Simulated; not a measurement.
**AlO+ (triplet): wave-function methods side by side at distance Al1–O2 = 1.733 Å, cc-pVDZ**

Aim: climb from Hartree-Fock through coupled cluster and multireference methods for AlO+ (triplet) at one geometry and basis, and see what each rung misses.

Program: an electronic-structure code, Gaussian basis. Level of theory: cc-pVDZ, core rule «outside noble gas», up to 6 orbitals frozen. These are calculated values, not measurements.

Plan: UHF; CCSD(T) on ROHF; CCSD(T) on UHF; BCCD(T) on ROHF; CISD as a restricted active space (open shells left free, so some higher excitations enter); CCSDT(Q) on ROHF; CCSDT(Q) on UHF; CCSDTQ on ROHF; CCSDTQ on UHF; CASSCF and MRCISD+Q, 4 electrons in 4 orbitals; CASSCF and NEVPT2, 4 electrons in 4 orbitals; Full CI.

12 further runs of the same task are left out: 12 for a known fault of the program. Runs told in other sessions of the task aren't counted.

**1. The geometry**

The geometry derives from a PBE0/def2-TZVP stationary point (not a proven minimum). One bond is set to the value named and the two fragments are kept rigid.

2 atoms, charge 1, spin multiplicity 3.

Atoms are counted from 1 here; the program's logs count them from 0.

Bond lengths: Al1–O2 1.733 Å.

In the tables R marks a restricted open-shell determinant and U an unrestricted one; 'pair' is the active space of 4 electrons in 4 orbitals; energies count from the table's Hartree-Fock row.

**2. UHF**

File in.yaml:

```yaml
crystal:
  periodic: [false, false, false]
  atoms:
    - {symbol: Al, position_ang: [0.000000, 0.000000, 0.000000]}
    - {symbol: O, position_ang: [0.000000, 0.000000, 1.732900]}
basis:
  gaussian: {orbitals: cc-pVDZ}
total_charge: 1
magnetization: {spin_polarized: true, initial_magnetization: 2}
hamiltonian: {xc: hf}
output: {orbitals: {seedname: orbitals}}
```

Launch:

```console
> dft run in.yaml --threads 1 --pin off --events-out ev --progress --plain --max-ram 4096MiB --backend cpu
```

What it wrote:

```text
Functional definition: HF
  name "HF"
  cite "Fock, Z. Phys. 61, 126 (1930) doi:10.1007/BF01340294"
  parent pbe
  exchange = exact_x
  correlation = 0
309 factors; integrals over basis functions are off by at most 6.5e-4 eV
mean field evaluation 1: about -8604.9263 eV, gradient 3.6e1 eV
mean field evaluation 2: about -8604.9894 eV, gradient 3.6e1 eV
mean field evaluation 4: about -8610.9801 eV, gradient 2.4e0 eV
mean field evaluation 8: about -8611.1148 eV, gradient 1.9e-1 eV
mean field evaluation 16: about -8606.1001 eV, gradient 2.2e1 eV
mean field evaluation 32: about -8609.1767 eV, gradient 6.0e-1 eV
mean field evaluation 64: about -8610.9802 eV, gradient 2.4e0 eV
mean field -8611.11570337 eV, -316.4526652749 hartree, gradient 5.2e-5 eV, S^2 2.019397; 0 other end points of the search recorded, 0 dependent functions left out
reference -8611.11570337 eV, -316.4526652749 hartree; 11, 9 occupied and 21, 23 virtual orbitals, 309 factors
Total energy: -8611.11570337 eV, -316.4526652749 hartree
```

It took 0.24 s on 1 thread of AMD EPYC 7R13, shared host.

From the report: ⟨S²⟩ of the determinant 2.019 (pure triplet: 2.00).

**3. CCSD(T) on ROHF**

File in.yaml:

```yaml
crystal:
  periodic: [false, false, false]
  atoms:
    - {symbol: Al, position_ang: [0.000000, 0.000000, 0.000000]}
    - {symbol: O, position_ang: [0.000000, 0.000000, 1.732900]}
basis:
  gaussian: {orbitals: cc-pVDZ}
total_charge: 1
magnetization: {spin_polarized: false, initial_magnetization: 2}
correlation: {method: ccsd_t, electrons: outside_noble_gas}
```

Same command.

What it wrote (excerpt; [...] marks lines left out):

```text
Functional definition: HF
  name "HF"
  cite "Fock, Z. Phys. 61, 126 (1930) doi:10.1007/BF01340294"
  parent pbe
[...]
309 factors; integrals over basis functions are off by at most 6.5e-4 eV
[...]
mean field -8610.95915357 eV, -316.4469121761 hartree, gradient 1.4e-6 eV, S^2 2.000000; 7 other end points of the search recorded, 0 dependent functions left out
[...]
determinant -8610.95915357 eV, -316.4469121761 hartree, with singles and doubles -8615.96613956 eV, -316.6309155170 hartree
determinant -8609.30050961 eV, -316.3859581347 hartree, with singles and doubles -8614.23785100 eV, -316.5674020843 hartree
determinant -8609.03813200 eV, -316.3763159352 hartree, with singles and doubles -8613.63985134 eV, -316.5454260021 hartree
6 core orbitals not correlated: weight in the atoms' cores, before any rotation towards them, 1.000 or more for the frozen orbitals, at most 0.000 for the correlated occupied ones
reference -8610.95915357 eV, -316.4469121761 hartree; 5, 3 occupied and 21, 23 virtual orbitals, 309 factors
second order -4.51945728 eV of doubles, -0.08489341 eV of singles
cycle   1  -5.00953433 eV  change   -2.5e-3 eV  update   1.9e-3
[...]
cycle   7  -5.01178075 eV  change   -2.1e-6 eV  update   9.8e-6
perturbative correction -0.13886334 eV, -0.0051031335 hartree
Total energy: -8616.10979766 eV, -316.6361948551 hartree
```

It took 1.5 s on 1 thread of AMD EPYC 7R13, shared host.

From the report: correlation -5.1506 eV; T1 0.039; largest double amplitude 0.04.

**4. CCSD(T) on UHF**

Changes to in.yaml since step 3:

```diff
@@ -8,3 +8,3 @@
 total_charge: 1
-magnetization: {spin_polarized: false, initial_magnetization: 2}
+magnetization: {spin_polarized: true, initial_magnetization: 2}
 correlation: {method: ccsd_t, electrons: outside_noble_gas}
```

Same command.

What it wrote (excerpt; [...] marks lines left out):

```text
Functional definition: HF
  name "HF"
  cite "Fock, Z. Phys. 61, 126 (1930) doi:10.1007/BF01340294"
  parent pbe
[...]
309 factors; integrals over basis functions are off by at most 6.5e-4 eV
[...]
mean field -8611.11570337 eV, -316.4526652749 hartree, gradient 2.4e-6 eV, S^2 2.019396; 10 other end points of the search recorded, 0 dependent functions left out
determinant -8611.11570337 eV, -316.4526652749 hartree, with singles and doubles -8615.97646768 eV, -316.6312950687 hartree
determinant -8609.39609888 eV, -316.3894709754 hartree, with singles and doubles -8614.24028342 eV, -316.5674914737 hartree
determinant -8609.19067036 eV, -316.3819216167 hartree, with singles and doubles -8613.64270327 eV, -316.5455308086 hartree
6 core orbitals not correlated: weight in the atoms' cores, before any rotation towards them, 1.000 or more for the frozen orbitals, at most 0.000 for the correlated occupied ones
reference -8611.11570337 eV, -316.4526652749 hartree; 5, 3 occupied and 21, 23 virtual orbitals, 309 factors
second order -4.45305371 eV of doubles, -0.00000000 eV of singles
cycle   1  -4.86214376 eV  change   -1.4e-3 eV  update   1.4e-3
[...]
cycle   9  -4.86344794 eV  change    2.4e-6 eV  update   2.0e-6
perturbative correction -0.13051879 eV, -0.0047964770 hartree
Total energy: -8616.10967009 eV, -316.6361901670 hartree
```

Wall time 1.7 s (1 thread of AMD EPYC 7R13, shared host).

From the report: ⟨S²⟩ of the determinant 2.019 (pure triplet: 2.00); correlation -4.9940 eV; T1 0.028; largest double amplitude 0.05.

**5. BCCD(T) on ROHF**

Changes to in.yaml since step 4:

```diff
@@ -8,3 +8,3 @@
 total_charge: 1
-magnetization: {spin_polarized: true, initial_magnetization: 2}
-correlation: {method: ccsd_t, electrons: outside_noble_gas}
+magnetization: {spin_polarized: false, initial_magnetization: 2}
+correlation: {method: bccd_t, electrons: outside_noble_gas}
```

The command is unchanged.

What it wrote (excerpt; [...] marks lines left out):

```text
Functional definition: HF
  name "HF"
  cite "Fock, Z. Phys. 61, 126 (1930) doi:10.1007/BF01340294"
  parent pbe
[...]
309 factors; integrals over basis functions are off by at most 6.5e-4 eV
[...]
mean field -8610.95915357 eV, -316.4469121761 hartree, gradient 1.4e-6 eV, S^2 2.000000; 7 other end points of the search recorded, 0 dependent functions left out
[...]
determinant -8610.95915357 eV, -316.4469121761 hartree, with singles and doubles -8615.96613956 eV, -316.6309155170 hartree
determinant -8609.30050961 eV, -316.3859581347 hartree, with singles and doubles -8614.23785100 eV, -316.5674020843 hartree
determinant -8609.03813200 eV, -316.3763159352 hartree, with singles and doubles -8613.63985134 eV, -316.5454260021 hartree
6 core orbitals not correlated: weight in the atoms' cores, before any rotation towards them, 1.000 or more for the frozen orbitals, at most 0.000 for the correlated occupied ones
reference -8610.95915357 eV, -316.4469121761 hartree; 5, 3 occupied and 21, 23 virtual orbitals, 309 factors
second order -4.51945728 eV of doubles, -0.08489341 eV of singles
cycle   1  -4.98731575 eV  change    2.0e-2 eV  update   2.1e-2
[...]
cycle  10  -4.99174949 eV  change    4.1e-7 eV  update   9.3e-6
perturbative correction -0.15503654 eV, -0.0056974878 hartree
Total energy: -8616.10593961 eV, -316.6360530742 hartree
```

It took 1.7 s on 1 thread of AMD EPYC 7R13, shared host.

From the report: correlation -5.1468 eV; largest double amplitude 0.05.

**6. CISD as a restricted active space (open shells left free, so some higher excitations enter)**

Changes to in.yaml since step 5:

```diff
@@ -9,2 +9,2 @@
 magnetization: {spin_polarized: false, initial_magnetization: 2}
-correlation: {method: bccd_t, electrons: outside_noble_gas}
+correlation: {active_space: {ras: {orbitals: [3, 2, 21], electrons: 8, max_holes: 2, max_particles: 2}, fixed_orbitals: true}}
```

The command is unchanged.

What it wrote:

```text
Functional definition: HF
  name "HF"
  cite "Fock, Z. Phys. 61, 126 (1930) doi:10.1007/BF01340294"
  parent pbe
  exchange = exact_x
  correlation = 0
309 factors; integrals over basis functions are off by at most 6.5e-4 eV
mean field evaluation 1: about -8605.0160 eV, gradient 4.7e1 eV
mean field evaluation 2: about -8605.0667 eV, gradient 4.6e1 eV
mean field evaluation 4: about -8610.3781 eV, gradient 9.8e0 eV
mean field evaluation 8: about -8610.9586 eV, gradient 4.0e-1 eV
mean field evaluation 16: about -8605.1434 eV, gradient 3.1e1 eV
mean field evaluation 32: about -8610.9592 eV, gradient 1.4e-3 eV
mean field evaluation 64: about -8605.0665 eV, gradient 4.6e1 eV
mean field evaluation 96: about -8610.9588 eV, gradient 1.7e-1 eV
mean field -8610.95915357 eV, -316.4469121761 hartree, gradient 1.4e-6 eV, S^2 2.000000; 7 other end points of the search recorded, 0 dependent functions left out
reference -8610.95915357 eV, -316.4469121761 hartree; 11, 9 occupied and 21, 23 virtual orbitals, 309 factors
state -8615.78513579 eV, -316.6242637512 hartree
Total energy: -8615.78513579 eV, -316.6242637512 hartree
```

Run time: 0.88 s. Hardware: 1 thread of AMD EPYC 7R13, shared host.

From the report: 9,568 determinants.

**7. CCSDT(Q) on ROHF**

Changes to in.yaml since step 6:

```diff
@@ -9,2 +9,2 @@
 magnetization: {spin_polarized: false, initial_magnetization: 2}
-correlation: {active_space: {ras: {orbitals: [3, 2, 21], electrons: 8, max_holes: 2, max_particles: 2}, fixed_orbitals: true}}
+correlation: {method: ccsdt_q, electrons: outside_noble_gas}
```

Same command.

What it wrote (excerpt; [...] marks lines left out):

```text
Functional definition: HF
  name "HF"
  cite "Fock, Z. Phys. 61, 126 (1930) doi:10.1007/BF01340294"
  parent pbe
[...]
541 factors; integrals over basis functions are off by at most 1.9e-7 eV
[...]
mean field -8610.95924267 eV, -316.4469154502 hartree, gradient 1.4e-6 eV, S^2 2.000000; 7 other end points of the search recorded, 0 dependent functions left out
[...]
determinant -8610.95924267 eV, -316.4469154502 hartree, with singles and doubles -8615.96623341 eV, -316.6309189662 hartree
determinant -8609.30060958 eV, -316.3859618084 hartree, with singles and doubles -8614.23795411 eV, -316.5674058732 hartree
determinant -8609.03822114 eV, -316.3763192112 hartree, with singles and doubles -8613.63995755 eV, -316.5454299050 hartree
6 core orbitals not correlated: weight in the atoms' cores, before any rotation towards them, 1.000 or more for the frozen orbitals, at most 0.000 for the correlated occupied ones
reference -8610.95924267 eV, -316.4469154502 hartree; 5, 3 occupied and 21, 23 virtual orbitals, 541 factors
second order -4.51946917 eV of doubles, -0.08489272 eV of singles
cycle   1  -4.76476937 eV  change   -1.6e-1 eV  update   8.8e-2
[...]
cycle  23  -5.17214147 eV  change   -2.2e-7 eV  update   2.8e-7
perturbative correction -0.01108395 eV, -0.0004073276 hartree
Total energy: -8616.14246808 eV, -316.6373954709 hartree
```

It took 5.5 s on 1 thread of AMD EPYC 7R13, shared host.

From the report: correlation -5.1832 eV; T1 0.041; largest double amplitude 0.06.

**8. CCSDT(Q) on UHF**

Changes to in.yaml since step 7:

```diff
@@ -8,3 +8,3 @@
 total_charge: 1
-magnetization: {spin_polarized: false, initial_magnetization: 2}
+magnetization: {spin_polarized: true, initial_magnetization: 2}
 correlation: {method: ccsdt_q, electrons: outside_noble_gas}
```

The command is unchanged.

What it wrote (excerpt; [...] marks lines left out):

```text
Functional definition: HF
  name "HF"
  cite "Fock, Z. Phys. 61, 126 (1930) doi:10.1007/BF01340294"
  parent pbe
[...]
541 factors; integrals over basis functions are off by at most 1.9e-7 eV
[...]
mean field -8611.11579106 eV, -316.4526684974 hartree, gradient 2.4e-6 eV, S^2 2.019396; 10 other end points of the search recorded, 0 dependent functions left out
determinant -8611.11579106 eV, -316.4526684974 hartree, with singles and doubles -8615.97656132 eV, -316.6312985100 hartree
determinant -8609.39619906 eV, -316.3894746572 hartree, with singles and doubles -8614.24038657 eV, -316.5674952644 hartree
determinant -8609.19075961 eV, -316.3819248965 hartree, with singles and doubles -8613.64280907 eV, -316.5455346964 hartree
6 core orbitals not correlated: weight in the atoms' cores, before any rotation towards them, 1.000 or more for the frozen orbitals, at most 0.000 for the correlated occupied ones
reference -8611.11579106 eV, -316.4526684974 hartree; 5, 3 occupied and 21, 23 virtual orbitals, 541 factors
second order -4.45306651 eV of doubles, -0.00000000 eV of singles
cycle   1  -4.63766592 eV  change   -1.8e-1 eV  update   8.2e-2
[...]
cycle  21  -5.01702655 eV  change   -3.5e-7 eV  update   6.8e-7
perturbative correction -0.01557188 eV, -0.0005722559 hartree
Total energy: -8616.14838948 eV, -316.6376130784 hartree
```

Wall time 5.5 s (1 thread of AMD EPYC 7R13, shared host).

From the report: ⟨S²⟩ of the determinant 2.019 (pure triplet: 2.00); correlation -5.0326 eV; T1 0.030; largest double amplitude 0.06.

(Continued in part 2 of 2.)
